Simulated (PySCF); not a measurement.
`Fc1ccccc1`: ΔSCF against reference XPS values

Measured values to reproduce (core binding energies): C 1s of C5 290.56 eV [1]; C 1s of C3/C7 290.69 eV [1]; C 1s of C4/C6 290.75 eV [1]; C 1s of C2 292.70 eV [2]; C 1s of C2 292.81 eV [1]; F 1s of F1 692.88 eV [3]. Sources and the comparison follow the method.

C₆H₅F.
Z-matrix (Å and degrees, GFN2-xTB geometry), rows numbered from 1:
```
F 
C   1  1.3506
C   2  1.3827  1  118.95
C   3  1.3840  2  118.55  1  -180.00
C   4  1.3851  3  120.30  2     0.03
C   5  1.3852  4  120.19  3    -0.02
C   2  1.3828  1  118.94  3   180.00
H   3  1.0786  2  119.82  1    -0.05
H   4  1.0795  3  119.58  2  -179.98
H   5  1.0795  4  119.90  3   179.91
H   6  1.0796  5  120.09  4  -180.00
H   7  1.0786  2  119.82  1     0.04
```

Computed, not measured: delta-SCF UKS SCAN, pcX-2 on the ionised atom, pcseg-1 elsewhere, spin-free X2C (PySCF 2.14.0). Binding energies are ΔSCF values: E(core-ionised, relaxed orbitals) − E(ground state) at a fixed geometry, referred to the vacuum level.

| atom | environment | level | this calculation (eV) | reference (eV) | difference (eV) | source |
| --- | --- | --- | --- | --- | --- | --- |
| C5 | aromatic CH carbon | C 1s | 290.39 | 290.56 | -0.17 | [1] |
| C3/C7 | aromatic CH carbon | C 1s | 290.56 | 290.69 | -0.13 | [1] |
| C4/C6 | aromatic CH carbon | C 1s | 290.60 | 290.75 | -0.15 | [1] |
| C2 | aromatic C–F carbon | C 1s | 292.71 | 292.70 | +0.01 | [2] |
| C2 | aromatic C–F carbon | C 1s | 292.71 | 292.81 | -0.10 | [1] |
| F1 | aryl fluorine | F 1s | 692.84 | 692.88 | -0.04 | [3] |

[1] measured, gas; Wang, Chong, Molecules 2025, 30, 2887 (The role of exchange energy in modeling core-electron binding energies of strongly polar bonds) Note: vertical.
[2] measured, gas; Chong, Molecules 2021, 26, 1947 (electron spectra of vapor-phase indole and four azaindoles)
[3] measured, gas; Jolly, The use of core electron binding energies as bench marks for the comparison of valence shell ionization potentials, LBL-11396 (1980); values from Bakke, Chen, Jolly 1980

**Question.** How far is it from the measured entries?

**Answer.** Over the 6 different measured values (5 distinct lines) the mean signed difference is -0.10 eV, the mean unsigned one 0.10 eV and the largest 0.17 eV. The calculation is vertical and has no vibrational structure, and measured positions depend on the energy calibration.

The listed C 1s values span 2.32 eV, from C5 (bonded to 2 C (aromatic in the SMILES) and H) to C2 (bonded to F and 2 C (aromatic in the SMILES)). The values 290.56 and 290.60 eV lie too close for their order to be trusted.

The first atom of each set that the bonding makes equivalent was ionised and stands for the set. Geometry: GFN2-xTB; no solvent, vibrations or thermal averaging.

Cost: the PySCF run behind this (12 atoms in its input) took 52 s on one thread (processor not recorded).
